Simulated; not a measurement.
**TiAl$_{3}$, first-principles data**

TiAl$_{3}$:
```
CELL_PARAMETERS angstrom
     -1.88943     1.88943     4.24235
      1.88943    -1.88943     4.24235
      1.88943     1.88943    -4.24235
ATOMIC_POSITIONS crystal
  Al 0.50000 0.50000 0.00000
  Al 0.75000 0.25000 0.50000
  Al 0.25000 0.75000 0.50000
  Ti 0.00000 0.00000 0.00000
```

Space group I4/mmm (No. 139); conventional cell a = b = 3.7789 Å, c = 8.4847 Å, α = β = γ = 90.00°.

Method: DFT-LDA with PAW potentials. The cell and atoms are relaxed at this level. Other levels are named where they apply.

### Cell and energy

* **Volume per atom**: 15.14 Å³
* **Density**: 3.53 g/cm³
* **Formation energy from the elements (no fitted shifts)**: -0.41 eV/atom

### Electronic structure

Electronic character: metallic (no gap)
Density of states at the Fermi level: 0.42 states/eV per atom (mean over ±0.08 eV)

### Mechanics

- Bulk modulus (Birch–Murnaghan fit): 117 GPa
- Pressure derivative B′: 4.1
- Elastic constants (relaxed ions, GPa): C11 = 211, C12 = 94.8, C13 = 50.2, C33 = 238, C44 = 102, C66 = 141
- Mechanical stability: stable (all eigenvalues of C positive)
- Hill bulk and shear moduli: 117 and 96.3 GPa
- Young's modulus: 227 GPa
- Poisson's ratio: 0.18
- Debye temperature from the elastic constants: 692 K

### Phonons

- Highest zone-centre frequency: 44.0 meV
- Zone-centre stability: no imaginary mode at Γ

Measured values beside these (the calculation is for a static lattice, so differences also hold thermal and zero-point effects unless the basis says static lattice):

| quantity | measured | LDA | basis and source |
|---|---|---|---|
| ΔH_f (eV/atom) | -0.38 | -0.41 | room temperature; 298 K; as given in Amanda Wang, Ryan Kingsbury, Matthew McDermott et al., Scientific Reports (2021), doi:10.1038/s41598-021-94550-5 |

The cell was relaxed with LDA under the symmetry of its start. The run is not spin-polarised. As this level gives no gap, shear constants depend on the k-mesh and smearing (Fermi–Dirac, 0.1 eV here). As this level gives no gap, phonon frequencies hold no LO–TO term and depend on the k-mesh and smearing (Fermi–Dirac, 0.1 eV here). Axis ratios of metals converge slowly with the k-mesh, so a and c are less sure than the volume. The references are the lowest solids computed at this level, not always the standard phases.

Potentials: the later of the program's two PAW sets.
